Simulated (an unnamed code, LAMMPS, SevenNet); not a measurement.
## Ladder of methods for the bulk modulus of A-type hexagonal La2O3

Reference value: 113 GPa (measured, 300 K, no zero-point or thermal correction; as tabulated in Santana et al. (2016), arXiv:1608.06321).

```tsv
level (code)	value (GPa)	cell (Å³/atom)	difference (%)
ionic model bush1994 (shell model, LAMMPS)	158	16.53	+40
ionic model grimes2000 (shell model, LAMMPS)	144	16.45	+27
ionic model ilett1993 (shell model, LAMMPS)	175	16.21	+55
SevenNet-l3i5	107	16.61	-5.3
LDA (unnamed code)	124	15.54	+9.7
PBE (unnamed code)	109	16.64	-3.5
PBE+SOC (unnamed code)	109	16.64	-3.5
PBEsol (unnamed code)	117	15.96	+3.5
PBEsol+SOC (unnamed code)	117	15.96	+3.5
r²SCAN (unnamed code)	116	16.43	+2.7
r²SCAN+SOC (unnamed code)	116	16.43	+2.7
```

The reference is not for a static lattice or low temperature, so close values are not ranked against it. Off by more than 20 %, or 28 % on the side where a correction would as a rule narrow the miss (bounds picked here): ionic model ilett1993 (+55 %), ionic model bush1994 (+40 %).

The measured value isn't corrected to a static lattice, so vibrations enter the comparison. A static lattice is as a rule stiffer than a warm one, by over a tenth in soft solids.  Each level is taken at its own relaxed cell. Cutoffs differ between the levels. The unnamed code's density-functional and Hartree–Fock values are scalar-relativistic unless marked +SOC, with PAW data made under PBE.

Empirical potentials (ionic model bush1994, ionic model grimes2000, ionic model ilett1993) are fitted to chosen data: where that held the value shown, agreement is built in, and what lay outside the fit can be far off. Machine-learned potentials (SevenNet-l3i5) are trained on DFT data: a solid inside that data is no test of them.

Differences are worked out from the printed values.

The unnamed code is a first-principles code.
